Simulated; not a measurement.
A calculation on rock-salt SrS returned lattice constant a 6.057 Å, bulk modulus 48.6 GPa, cohesive energy 4.50 eV/atom, band gap 2.52 eV.

For reference: lattice constant a 6.024 Å (measured, temperature not stated, not corrected to a static lattice; as tabulated in Roshan et al. (2021), arXiv:2110.13857); cohesive energy 4.75 ± 0.03 eV/atom (worked out here from tabulated enthalpies at 298 K, copied from a table, unchecked, brought to a static lattice with a Debye model, atoms in their spin–orbit ground levels; inputs from the CRC Handbook).

Question: Which level of theory produced these numbers?
(A) r²SCAN
(B) Hartree–Fock
(C) PBE
(D) HSE06

Answer: C, PBE

The others give: Hartree–Fock 6.213 Å, 46.7 GPa, 3.58 eV/atom, 9.76 eV; r²SCAN 6.043 Å, 52.3 GPa, 4.84 eV/atom, 2.92 eV; HSE06 6.035 Å, 51.5 GPa, 4.54 eV/atom, 3.46 eV.

Unless a cell is named, each level is at its own relaxed cell (Hartree–Fock 29.98, HSE06 27.48, PBE 27.78, r²SCAN 27.58 Å³/atom).

Levels without +SOC have no spin–orbit coupling; where heavier elements are present it shifts gaps, mostly down, and can invert bands. Density-functional gaps are differences of (generalised) Kohn–Sham levels.

The program's density-functional and Hartree–Fock values are scalar-relativistic unless marked +SOC, with PAW data made under PBE.
